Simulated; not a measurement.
Rock-salt ScN was calculated with PBEsol-D3(BJ) (PAW).

Numerical settings: plane-wave cutoff 520 eV, 14×14×14 k mesh, Fermi–Dirac smearing 0.01 eV, scalar-relativistic PAW data made under PBE.

Energies at three volumes about the minimum:

```csv
V (Å³/atom),E − E_lowest (meV/atom)
10.654,3.14
10.872,0.00
11.089,2.96
```

Task: Fit a parabola by hand: where is the minimum, what lattice constant follows, and what is the bulk modulus?

Result: Slopes: (0.00 − 3.14)/(10.872 − 10.654) = -14.404 and (2.96 − 0.00)/(11.089 − 10.872) = 13.641 meV/Å³. Curvature E″ = 2 × (13.641 − (-14.404))/(11.089 − 10.654) = 128.943 meV/Å⁶. From the middle of the first interval, the slope vanishes at V0 = 10.7630 − (-14.404)/128.943 = 10.875 Å³/atom. B = V0 E″ = 10.875 × 128.943 meV/Å³ × 0.1602 GPa per meV/Å³ = 225 GPa. With 8 atoms in the cube, a = (8 × 10.875)^(1/3) = 4.431 Å. The full Birch–Murnaghan fit to all volumes gives V0 = 10.871 Å³/atom and B0 = 224 GPa.

Measured, for comparison: lattice constant a 4.501 Å (room temperature, not corrected to a static lattice, our sources range from 4.500 to 4.520; as tabulated in Ekuma et al. (2012), arXiv:1206.4277).

Note: the gap of the solid is closed in this run; this level leaves the solid without a gap, although one is measured.

The program is a code for electronic structure.
